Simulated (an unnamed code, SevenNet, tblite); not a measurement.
How well does each level of theory give the elastic constant C44 of zinc-blende GaP?

Reference value: 70 GPa (measured, temperature not stated, not corrected to a static lattice; as tabulated in Råsander and Moram (2015), arXiv:1505.02379).

Task: What do GFN2-xTB, SevenNet-l3i5, LDA, BLYP, PBE, PBEsol, RPBE, PBE-D3(BJ), r²SCAN, r²SCAN+rVV10, HSE06, Hartree–Fock give, and how far is each from the reference?

Result: 
```tsv
level (code)	value (GPa)	cell (Å³/atom)	difference (%)
GFN2-xTB (tblite)	28.5	22.99	-59
SevenNet-l3i5	49.1	20.86	-30
LDA (unnamed code)	71.0	19.59	+1.4
BLYP (unnamed code)	60.6	21.93	-13.4
PBE (unnamed code)	64.5	20.87	-7.9
PBEsol (unnamed code)	67.4	20.11	-3.7
RPBE (unnamed code)	62.2	21.43	-11.1
PBE-D3(BJ) (unnamed code)	67.6	20.19	-3.4
r²SCAN (unnamed code)	73.1	20.25	+4.4
r²SCAN+rVV10 (unnamed code)	73.4	20.08	+4.9
HSE06 (unnamed code)	71.7	20.40	+2.4
Hartree–Fock (unnamed code)	82.9	21.35	+18.4
```

The reference's temperature isn't stated, so close values are not ranked against it. Off by more than 25 %, or 35 % on the side where a correction would as a rule narrow the miss (bounds picked here): GFN2-xTB (-59 %), SevenNet-l3i5 (-30 %).

The reference isn't brought to a static lattice, while the calculations are for one, so the differences are not the levels' errors alone. A static lattice is as a rule stiffer than a warm one, by over a tenth in soft solids.  GFN2-xTB: the method was fitted mainly to molecules. GFN2-xTB: the run uses a supercell at the zone centre in place of a k mesh. PBE-D3(BJ): the dispersion coefficients are held fixed in the derivatives. Each level is taken at its own relaxed cell. Cutoffs and k meshes differ between the levels. The unnamed code's density-functional and Hartree–Fock values are scalar-relativistic unless marked +SOC, with PAW data made under PBE.

Machine-learned potentials (SevenNet-l3i5) are trained on DFT data: a solid inside that data is no test of them.

Differences are worked out from the printed values.

The unnamed code is an electronic-structure program.
